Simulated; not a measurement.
# CHSi (doublet): correlated methods under varied settings at distance C2–H3 = 2.399 Å

What do other methods and options give for CHSi (doublet) at this geometry, and how long do they take?

Program: an electronic-structure code, Gaussian basis. Level of theory: the settings change from run to run. These are calculated values, not measurements.

19 further runs of the same task are left out: 1 for a mislabelled method, 1 for a known fault of the program, 9 that didn't finish, 8 set aside as unsound or not needed.

## 1. What is computed

The geometry derives from a PBE0/def2-TZVP stationary point (not a proven minimum). One bond is set to the value named and the two fragments are kept rigid.

3 atoms, charge 0, spin multiplicity 2.

Atoms are counted from 1 here; the program's logs count them from 0.

Bond lengths: Si1–C2 1.682 Å.

Coordinates:

```xyz
3
charge 0, multiplicity 2
Si    0.0000    0.0000   -1.9213
C     0.0000    0.0000   -0.2389
H     0.0000    0.0000    2.1601
```

## 2. MP2 on UHF/6-31G

Contents of in.yaml:

```yaml
crystal:
  periodic: [false, false, false]
  atoms:
    - {symbol: Si, position_ang: [0.000000, 0.000000, -1.921301]}
    - {symbol: C, position_ang: [0.000000, 0.000000, -0.238850]}
    - {symbol: H, position_ang: [0.000000, 0.000000, 2.160150]}
basis:
  gaussian: {orbitals: 6-31G}
magnetization: {spin_polarized: true, initial_magnetization: 1}
correlation: {method: mp2, electrons: outside_noble_gas}
output: {forces: true}
```

The run is started by

```
$ dft run in.yaml --threads 1 --pin off --events-out ev --progress --plain --max-ram 2393MiB
```

Log, shortened:

```text
Functional definition: HF
  name "HF"
  cite "Fock, Z. Phys. 61, 126 (1930) doi:10.1007/BF01340294"
  parent pbe
[...]
299 factors; integrals over basis functions are off by at most 1.4e-4 eV
[...]
mean field -8900.05643308 eV, -327.0710412406 hartree, gradient 1.4e-6 eV, S^2 2.181019; 14 other end points of the search recorded, 0 dependent functions left out
6 core orbitals not correlated: weight in the atoms' cores, before any rotation towards them, 1.000 or more for the frozen orbitals, at most 0.000 for the correlated occupied ones
reference -8900.05643308 eV, -327.0710412406 hartree; 5, 4 occupied and 13, 14 virtual orbitals, 299 factors
second order -1.95526187 eV of doubles, -0.00000000 eV of singles
[...]
Total energy: -8902.01169494 eV, -327.1428957889 hartree
Atom 0 at     0.000000     0.000000    -1.921301 Å, force    -0.000000     0.000000    -2.909700 eV/Å
Atom 1 at     0.000000     0.000000    -0.238850 Å, force    -0.000000    -0.000000     3.352423 eV/Å
Atom 2 at     0.000000     0.000000     2.160150 Å, force     0.000000     0.000000    -0.442723 eV/Å
Dipole moment:     0.000000    -0.000000    -0.096973 e Å
```

Wall time 0.93 s (1 thread of Arm Neoverse V1, shared host).

From the report: ⟨S²⟩ of the determinant 2.181 (pure doublet: 0.75). The determinant is far from a pure spin state, so its energy mixes those of several spin states (harmless only where they are near-degenerate, as at dissociation).

## 3. CCSD on UHF/def2-SVP

Changes to in.yaml since step 2:

```diff
@@ -7,5 +7,6 @@
 basis:
-  gaussian: {orbitals: 6-31G}
+  gaussian: {orbitals: def2-SVP, point_charges: [{charge: -0.50, position_ang: [2.924, 0.912, 0.840]}]}
 magnetization: {spin_polarized: true, initial_magnetization: 1}
-correlation: {method: mp2, electrons: outside_noble_gas}
-output: {forces: true}
+correlation: {method: ccsd, electrons: outside_noble_gas}
+accuracy: high
+scf: {omitted_lower_state_checks: [cluster_reference]}
```

Launched as before.

Log, shortened:

```text
Functional definition: HF
  name "HF"
  cite "Fock, Z. Phys. 61, 126 (1930) doi:10.1007/BF01340294"
  parent pbe
[...]
652 factors; integrals over basis functions are off by at most 3.8e-9 eV
[...]
mean field -8898.07245249 eV, -326.9981312987 hartree, gradient 2.8e-8 eV, S^2 2.169501; 15 other end points of the search recorded, 0 dependent functions left out
6 core orbitals not correlated: weight in the atoms' cores, before any rotation towards them, 1.000 or more for the frozen orbitals, at most 0.000 for the correlated occupied ones
reference -8898.07245249 eV, -326.9981312987 hartree; 5, 4 occupied and 26, 27 virtual orbitals, 652 factors
second order -3.50147866 eV of doubles, -0.00000000 eV of singles
cycle   1  -4.03419022 eV  change   -5.3e-1 eV  update   9.7e-2
[...]
cycle  46  -4.76043701 eV  change  -9.2e-10 eV  update  7.1e-10
WARN: the results are in doubt because among natural orbitals full CI differs from the method by -0.123 eV
Total energy: -8902.83288950 eV, -327.1730741321 hartree
In doubt: among natural orbitals full CI differs from the method by -0.123 eV
Checks for a lower state left out: cluster_reference
```

Run time: 3.5 s. Hardware: 1 thread of Arm Neoverse V1, shared host.

From the report: ⟨S²⟩ of the determinant 2.170 (pure doublet: 0.75); correlation -4.7604 eV; T1 0.085; largest double amplitude 0.15. The determinant is far from a pure spin state, so its energy mixes those of several spin states (harmless only where they are near-degenerate, as at dissociation). Mind the lines of doubt at the end of the log.

## 4. MRCISD+Q(1,2)/6-31G

Contents of in.yaml:

```yaml
crystal:
  periodic: [false, false, false]
  atoms:
    - {symbol: Si, position_ang: [0.000000, 0.000000, -1.921301]}
    - {symbol: C, position_ang: [0.000000, 0.000000, -0.238850]}
    - {symbol: H, position_ang: [0.000000, 0.000000, 2.160150]}
basis:
  gaussian: {orbitals: 6-31G}
magnetization: {spin_polarized: false, initial_magnetization: 1}
correlation: {method: fic_mrcisd_q, electrons: outside_noble_gas, active_space: {window: {electrons: 1, orbitals: 2}}}
```

The command is unchanged.

Log, shortened:

```text
Functional definition: HF
  name "HF"
  cite "Fock, Z. Phys. 61, 126 (1930) doi:10.1007/BF01340294"
  parent pbe
[...]
299 factors; integrals over basis functions are off by at most 1.4e-4 eV
[...]
mean field -8897.25474260 eV, -326.9680810146 hartree, gradient 2.4e-6 eV, S^2 0.750000; 14 other end points of the search recorded, 0 dependent functions left out
reference -8897.25472861 eV, -326.9680805006 hartree; 11, 10 occupied and 13, 14 virtual orbitals, 299 factors
state -8897.25474260 eV, -326.9680810146 hartree
contracted CI cycle   1: correlation 0.00000000 eV, 0.0000000000 hartree, residual 1.17e1 eV
contracted CI cycle   2: correlation -3.09099715 eV, -0.1135920501 hartree, residual 2.57e0 eV
contracted CI cycle   3: correlation -3.30900132 eV, -0.1216035554 hartree, residual 8.99e-1 eV
contracted CI cycle   4: correlation -3.33845402 eV, -0.1226859223 hartree, residual 4.09e-1 eV
contracted CI cycle   5: correlation -3.34565829 eV, -0.1229506745 hartree, residual 2.67e-1 eV
[...]
contracted CI cycle  10: correlation -5.21598198 eV, -0.1916838021 hartree, residual 4.29e-3 eV
contracted CI cycle  11: correlation -5.21598253 eV, -0.1916838224 hartree, residual 1.37e-3 eV
contracted CI cycle  12: correlation -5.21598258 eV, -0.1916838244 hartree, residual 5.15e-4 eV
contracted CI cycle  13: correlation -5.21598259 eV, -0.1916838247 hartree, residual 2.30e-4 eV
contracted CI cycle  14: correlation -5.21598259 eV, -0.1916838248 hartree, residual 9.81e-5 eV
state -8896.91868969 eV, -326.9557312979 hartree; corrected -8903.62944536 eV, -327.2023470203 hartree
state -8896.91868969 eV, -326.9557312979 hartree; corrected -8903.62944536 eV, -327.2023470203 hartree
the orbitals are reached from a further start. From the first start the search ends at -8897.25474260 eV, -326.9680810146 hartree
WARN: 1 active orbitals are nearly empty or full. The corrections depend on them more than the energy does, and are more stable in an active space without them
WARN: the results are in doubt because another end's mean lies 0.336 eV lower, and its corrected mean 2.564 eV higher
Total energy: -8903.62944536 eV, -327.2023470203 hartree
In doubt: another end's mean lies 0.336 eV lower, and its corrected mean 2.564 eV higher
```

It took 1.7 s on 1 thread of Arm Neoverse V1, shared host.

From the report: 1 determinant; active occupations 1.00, 0.00. Mind the lines of doubt at the end of the log.

## 5. MRCISD+Q(relaxed)(3,7)/6-31G

Changes to in.yaml since step 4:

```diff
@@ -9,2 +9,2 @@
 magnetization: {spin_polarized: false, initial_magnetization: 1}
-correlation: {method: fic_mrcisd_q, electrons: outside_noble_gas, active_space: {window: {electrons: 1, orbitals: 2}}}
+correlation: {method: fic_mrcisd_q_relaxed, electrons: outside_noble_gas, active_space: {window: {electrons: 3, orbitals: 7}, states: [{multiplicity: 2, weights: [0.5, 1, 1]}, {multiplicity: 4, weights: [1]}], root: 1}}
```

The command is unchanged.

Log, shortened:

```text
Functional definition: HF
  name "HF"
  cite "Fock, Z. Phys. 61, 126 (1930) doi:10.1007/BF01340294"
  parent pbe
[...]
502 factors; integrals over basis functions are off by at most 1.1e-7 eV
[...]
mean field -8897.25483262 eV, -326.9680843229 hartree, gradient 1.1e-6 eV, S^2 0.750000; 14 other end points of the search recorded, 0 dependent functions left out
reference -8897.25481850 eV, -326.9680838041 hartree; 11, 10 occupied and 13, 14 virtual orbitals, 502 factors
state -8898.89464586 eV, -327.0283463481 hartree
state -8898.35899500 eV, -327.0086615420 hartree
state -8898.35125043 eV, -327.0083769341 hartree
contracted CI cycle   1: correlation 0.00000000 eV, 0.0000000000 hartree, residual 1.04e1 eV
contracted CI cycle   2: correlation -2.28416243 eV, -0.0839414212 hartree, residual 2.92e0 eV
contracted CI cycle   3: correlation -2.51308175 eV, -0.0923540510 hartree, residual 1.36e0 eV
[...]
contracted CI cycle  11: correlation -3.28482013 eV, -0.1207149132 hartree, residual 1.54e-3 eV
contracted CI cycle  12: correlation -3.28482019 eV, -0.1207149155 hartree, residual 5.31e-4 eV
state -8899.16139302 eV, -327.0381491253 hartree; corrected -8902.88345435 eV, -327.1749323562 hartree
state -8899.73796601 eV, -327.0593377917 hartree; corrected -8903.43851880 eV, -327.1953305985 hartree
state -8898.00438251 eV, -326.9956297734 hartree; corrected -8901.83197952 eV, -327.1362913690 hartree
state -8897.97234035 eV, -326.9944522457 hartree; corrected -8902.43323706 eV, -327.1583871761 hartree
state -8899.16139302 eV, -327.0381491253 hartree; corrected -8902.88345435 eV, -327.1749323562 hartree
the orbitals are reached from a further start. From the first start the search ends at -8898.61540822 eV, -327.0180845540 hartree
WARN: the results are in doubt because another end's mean lies 0.042 eV lower, and its corrected mean 1.170 eV higher
Total energy: -8901.83197952 eV, -327.1362913690 hartree
In doubt: another end's mean lies 0.042 eV lower, and its corrected mean 1.170 eV higher
```

Run time: 14 s. Hardware: 1 thread of Arm Neoverse V1, shared host.

From the report: 75 determinants; active occupations (of the averaged states) 1.18, 0.90, 0.90, 0.01, 0.01, 0.00, 0.00. The program marks this result as in doubt; its last lines say why.

## 6. CCSDT on ROHF/def2-SVP

Contents of in.yaml:

```yaml
crystal:
  periodic: [false, false, false]
  atoms:
    - {symbol: Si, position_ang: [0.000000, 0.000000, -1.921301]}
    - {symbol: C, position_ang: [0.000000, 0.000000, -0.238850]}
    - {symbol: H, position_ang: [0.000000, 0.000000, 2.160150]}
basis:
  gaussian: {orbitals: def2-SVP}
magnetization: {spin_polarized: false, initial_magnetization: 1}
correlation: {method: ccsdt, electrons: outside_noble_gas}
```

Same command.

Log, shortened:

```text
Functional definition: HF
  name "HF"
  cite "Fock, Z. Phys. 61, 126 (1930) doi:10.1007/BF01340294"
  parent pbe
[...]
582 factors; integrals over basis functions are off by at most 2.5e-7 eV
[...]
mean field -8895.53391369 eV, -326.9048417186 hartree, gradient 8.7e-6 eV, S^2 0.750000; 11 other end points of the search recorded, 0 dependent functions left out
[...]
determinant -8895.53391369 eV, -326.9048417186 hartree, with singles and doubles -8900.95221431 eV, -327.1039605939 hartree
determinant -8895.11558398 eV, -326.8894683855 hartree, with singles and doubles -8902.61178247 eV, -327.1649485988 hartree
determinant -8895.11558398 eV, -326.8894683855 hartree, with singles and doubles -8902.61178434 eV, -327.1649486675 hartree
determinant -8894.93301338 eV, -326.8827590395 hartree, with singles and doubles -8901.69724134 eV, -327.1313398323 hartree
determinant -8890.82786433 eV, -326.7318975947 hartree, with singles and doubles -8897.68121420 eV, -326.9837535569 hartree
determinant -8895.11558398 eV, -326.8894683855 hartree, with singles and doubles -8902.70463361 eV, -327.1683608152 hartree
determinant -8895.11558398 eV, -326.8894683855 hartree, with singles and doubles -8902.70463224 eV, -327.1683607648 hartree
unrestricted determinant -8898.02337116 eV, -326.9963275932 hartree, S^2 2.1394
6 core orbitals not correlated: weight in the atoms' cores, before any rotation towards them, 1.000 or more for the frozen orbitals, at most 0.000 for the correlated occupied ones
reference -8895.11558398 eV, -326.8894683855 hartree; 5, 4 occupied and 26, 27 virtual orbitals, 582 factors
second order -6.14403140 eV of doubles, -0.04749588 eV of singles
cycle   1  -7.58904344 eV  change    6.2e-6 eV  update   8.0e-2
[...]
cycle  30  -8.15259722 eV  change   -4.4e-7 eV  update   8.2e-7
WARN: these amplitudes may be one of several solutions (largest doubles amplitude 0.42, level shift 0.85 eV)
Total energy: -8903.26818120 eV, -327.1890708072 hartree
```

Wall time 11 s (1 thread of Arm Neoverse V1, shared host).

From the report: correlation -8.1526 eV; T1 0.064; largest double amplitude 0.42. The report flags that the cluster equations may have other roots.

## 7. HF/6-31G

Changes to in.yaml since step 6:

```diff
@@ -7,4 +7,5 @@
 basis:
-  gaussian: {orbitals: def2-SVP}
+  gaussian: {orbitals: 6-31G, fitting: {mean_field: def2-universal-jkfit}}
 magnetization: {spin_polarized: false, initial_magnetization: 1}
-correlation: {method: ccsdt, electrons: outside_noble_gas}
+hamiltonian: {xc: hf}
+output: {forces: true, orbitals: {seedname: orbitals}}
```

Same command.

Log, shortened:

```text
Functional definition: HF
  name "HF"
  cite "Fock, Z. Phys. 61, 126 (1930) doi:10.1007/BF01340294"
  parent pbe
[...]
221 factors; integrals over basis functions are off by at most 1.5e-1 eV
[...]
mean field -8897.25455357 eV, -326.9680740680 hartree, gradient 4.1e-10 eV, S^2 0.750000; 5 other end points of the search recorded, 0 dependent functions left out
[...]
reference -8897.25455357 eV, -326.9680740680 hartree; 11, 10 occupied and 13, 14 virtual orbitals, 221 factors
WARN: the results are in doubt because the forces break the atoms' symmetry
Total energy: -8897.25455357 eV, -326.9680740680 hartree
Atom 0 at     0.000000     0.000000    -1.921301 Å, force    -0.013031    -0.000000    -5.891161 eV/Å
Atom 1 at     0.000000     0.000000    -0.238850 Å, force     0.022170     0.000000     5.517202 eV/Å
Atom 2 at     0.000000     0.000000     2.160150 Å, force    -0.009139     0.000000     0.373959 eV/Å
Dipole moment:    -0.072932    -0.000000    -0.445498 e Å
In doubt: the forces break the atoms' symmetry
```

It took 0.39 s on 1 thread of Arm Neoverse V1, shared host.

Mind the lines of doubt at the end of the log.

## 8. CASCI(5,8)/6-31G

Contents of in.yaml:

```yaml
crystal:
  periodic: [false, false, false]
  atoms:
    - {symbol: Si, position_ang: [0.000000, 0.000000, -1.921301]}
    - {symbol: C, position_ang: [0.000000, 0.000000, -0.238850]}
    - {symbol: H, position_ang: [0.000000, 0.000000, 2.160150]}
basis:
  gaussian: {orbitals: 6-31G}
magnetization: {spin_polarized: false, initial_magnetization: 1}
correlation: {active_space: {window: {electrons: 5, orbitals: 8}, fixed_orbitals: true}}
```

Same command.

Log, shortened:

```text
Functional definition: HF
  name "HF"
  cite "Fock, Z. Phys. 61, 126 (1930) doi:10.1007/BF01340294"
  parent pbe
[...]
299 factors; integrals over basis functions are off by at most 1.4e-4 eV
[...]
mean field -8897.25474260 eV, -326.9680810146 hartree, gradient 2.4e-6 eV, S^2 0.750000; 14 other end points of the search recorded, 0 dependent functions left out
reference -8897.25474260 eV, -326.9680810146 hartree; 11, 10 occupied and 13, 14 virtual orbitals, 299 factors
state -8899.31617419 eV, -327.0438372283 hartree
Total energy: -8899.31617419 eV, -327.0438372283 hartree
```

It took 0.75 s on 1 thread of Arm Neoverse V1, shared host.

From the report: 776 determinants; active occupations 1.90, 1.47, 0.98, 0.53, 0.10, 0.02, 0.00, 0.00.

## 9. CCSD on ROHF/6-31G*

Changes to in.yaml since step 8:

```diff
@@ -7,4 +7,6 @@
 basis:
-  gaussian: {orbitals: 6-31G}
+  gaussian: {orbitals: "6-31G*"}
 magnetization: {spin_polarized: false, initial_magnetization: 1}
-correlation: {active_space: {window: {electrons: 5, orbitals: 8}, fixed_orbitals: true}}
+hamiltonian: {pseudopotentials: {relativity: none}}
+correlation: {method: ccsd, electrons: all}
+accuracy: high
```

Same command.

Log, shortened:

```text
Functional definition: HF
  name "HF"
  cite "Fock, Z. Phys. 61, 126 (1930) doi:10.1007/BF01340294"
  parent pbe
[...]
659 factors; integrals over basis functions are off by at most 3.5e-9 eV
[...]
mean field -8898.48713517 eV, -327.0133706064 hartree, gradient 7.0e-8 eV, S^2 0.750000; 11 other end points of the search recorded, 0 dependent functions left out
[...]
determinant -8898.48713517 eV, -327.0133706064 hartree, with singles and doubles -8904.23804444 eV, -327.2247126240 hartree
determinant -8897.95500952 eV, -326.9938153493 hartree, with singles and doubles -8905.88217800 eV, -327.2851334176 hartree
determinant -8897.95500952 eV, -326.9938153493 hartree, with singles and doubles -8905.88217478 eV, -327.2851332996 hartree
determinant -8897.90713214 eV, -326.9920558882 hartree, with singles and doubles -8905.05675167 eV, -327.2547995597 hartree
determinant -8893.70726976 eV, -326.8377137925 hartree, with singles and doubles -8900.93616410 eV, -327.1033707593 hartree
determinant -8897.95500952 eV, -326.9938153493 hartree, with singles and doubles -8905.98493721 eV, -327.2889097490 hartree
determinant -8897.95500952 eV, -326.9938153493 hartree, with singles and doubles -8905.98494387 eV, -327.2889099939 hartree
unrestricted determinant -8900.97444546 eV, -327.1047775737 hartree, S^2 2.1527
reference -8897.95500952 eV, -326.9938153493 hartree; 11, 10 occupied and 25, 26 virtual orbitals, 659 factors
second order -6.56551634 eV of doubles, -0.04730491 eV of singles
cycle   1  -6.88944514 eV  change   -7.1e-1 eV  update   1.4e-1
[...]
cycle  44  -8.02991753 eV  change   1.6e-10 eV  update  7.2e-10
WARN: the results are in doubt because among natural orbitals full CI differs from the method by -0.148 eV
Total energy: -8905.98492705 eV, -327.2889093758 hartree
In doubt: among natural orbitals full CI differs from the method by -0.148 eV
```

It took 12 s on 1 thread of Arm Neoverse V1, shared host.

From the report: correlation -8.0299 eV; T1 0.072; largest double amplitude 0.32. The program marks this result as in doubt; its last lines say why.

## 10. CCSDT(Q) on UHF/6-31G

Contents of in.yaml:

```yaml
crystal:
  periodic: [false, false, false]
  atoms:
    - {symbol: Si, position_ang: [0.000000, 0.000000, -1.921301]}
    - {symbol: C, position_ang: [0.000000, 0.000000, -0.238850]}
    - {symbol: H, position_ang: [0.000000, 0.000000, 2.160150]}
basis:
  gaussian: {orbitals: 6-31G}
magnetization: {spin_polarized: true, initial_magnetization: 1}
correlation: {method: ccsdt_q, electrons: all}
```

The command is unchanged.

Log, shortened:

```text
Functional definition: HF
  name "HF"
  cite "Fock, Z. Phys. 61, 126 (1930) doi:10.1007/BF01340294"
  parent pbe
[...]
502 factors; integrals over basis functions are off by at most 1.1e-7 eV
[...]
mean field -8900.05652097 eV, -327.0710444707 hartree, gradient 1.5e-6 eV, S^2 2.181017; 22 other end points of the search recorded, 0 dependent functions left out
determinant -8900.05652097 eV, -327.0710444707 hartree, with singles and doubles -8903.19331649 eV, -327.1863195800 hartree
determinant -8899.24166296 eV, -327.0410989911 hartree, with singles and doubles -8902.33852131 eV, -327.1549064365 hartree
determinant -8898.99785412 eV, -327.0321391814 hartree, with singles and doubles -8902.71865347 eV, -327.1688760357 hartree
determinant -8898.93299443 eV, -327.0297556318 hartree, with singles and doubles -8902.07730449 eV, -327.1453068954 hartree
[...]
determinant -8900.05652097 eV, -327.0710444707 hartree, with singles and doubles -8903.24824993 eV, -327.1883383466 hartree
determinant -8898.99785412 eV, -327.0321391814 hartree, with singles and doubles -8902.86141868 eV, -327.1741225602 hartree
determinant -8898.90535487 eV, -327.0287398967 hartree, with singles and doubles -8902.87793988 eV, -327.1747297030 hartree
determinant -8898.84537669 eV, -327.0265357391 hartree, with singles and doubles -8902.86291978 eV, -327.1741777247 hartree
determinant -8898.77087949 eV, -327.0237980178 hartree, with singles and doubles -8902.99998047 eV, -327.1792146123 hartree
reference -8900.05652097 eV, -327.0710444707 hartree; 11, 10 occupied and 13, 14 virtual orbitals, 502 factors
second order -2.08821511 eV of doubles, -0.00000000 eV of singles
cycle   1  -2.42540767 eV  change   -3.4e-1 eV  update   9.8e-2
[...]
cycle  48  -3.43966520 eV  change   -6.7e-7 eV  update   1.8e-7
perturbative correction -0.03953214 eV, -0.0014527795 hartree
Total energy: -8903.53571831 eV, -327.1989026147 hartree
```

It took 27 s on 1 thread of Arm Neoverse V1, shared host; peak memory 0.39 GiB.

From the report: ⟨S²⟩ of the determinant 2.181 (pure doublet: 0.75); correlation -3.4792 eV; T1 0.068; largest double amplitude 0.25. The determinant is far from a pure spin state, so its energy mixes those of several spin states (harmless only where they are near-degenerate, as at dissociation).

## 11. The runs in one table

Where basis and cores are those of an earlier FCI/6-31G run (-8903.4396 eV), and the state is the same kind, the miss against it is given. † marks a result that the program doubts.

```csv
level,correlated,functions,energy (eV),from FCI (meV),time
MP2 on UHF/6-31G,outside noble gas,24,-8902.0117,1427.9,0.93 s
CCSD on UHF/def2-SVP (beside a point charge) †,outside noble gas,37,-8902.8329,,3.5 s
"MRCISD+Q(1,2)/6-31G †",outside noble gas,24,-8903.6294,-189.8,1.7 s
"MRCISD+Q(relaxed)(3,7)/6-31G (excited root 1 of an average) †",outside noble gas,24,-8901.8320,,14 s
CCSDT on ROHF/def2-SVP †,outside noble gas,37,-8903.2682,,11 s
HF/6-31G †,,24,-8897.2546,6185.1,0.39 s
"CASCI(5,8)/6-31G",,24,-8899.3162,4123.5,0.75 s
CCSD on ROHF/6-31G* †,all,36,-8905.9849,,12 s
CCSDT(Q) on UHF/6-31G,all,24,-8903.5357,,27 s
```

## 12. Results

| quantity | value |
| --- | --- |
| runs | 9 |
| quickest | HF/6-31G †, 0.39 s |
| slowest | CCSDT(Q) on UHF/6-31G, 27 s |

**Reading.** Total energies in different bases, with other cores or another treatment of relativity can't be set against each other. CCSDT(Q) on UHF/6-31G took 69 times as long as HF/6-31G †; the jobs differ in more than the method. Among the correlated runs with a miss given, it spans -190 to +1428 meV. Hartree-Fock, CASSCF and CASCI lack dynamic correlation by design.
